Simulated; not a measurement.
With DFT-PBE with PAW potentials, Ni in the fcc (Cu type) structure (Fm-3m) relaxes to a = 3.519 Å. Ni has 12 nearest neighbours from 2.49 Å (cuboctahedral).

Electronic character: metallic (no gap). The magnetic state found is ferromagnetic. The net moment is 0.64 μB per atom.

Measured, for comparison: a (Å) 3.508 [static lattice; 0 K; as given in Daniel Mejia-Rodriguez, S. B. Trickey, Physical review. B. (2018), arXiv:1807.09216] against 3.519. The calculation is for a static lattice.

Symmetry was held in the PBE relaxation. The final state is ferromagnetic, chosen from 3 collinear starts compared on coarse meshes (ties went to the first, and starts can fall back to one state), not a proven ground state. Textbook magnetic order: ferromagnetic.

Potentials: the earlier of the program's two PAW sets.
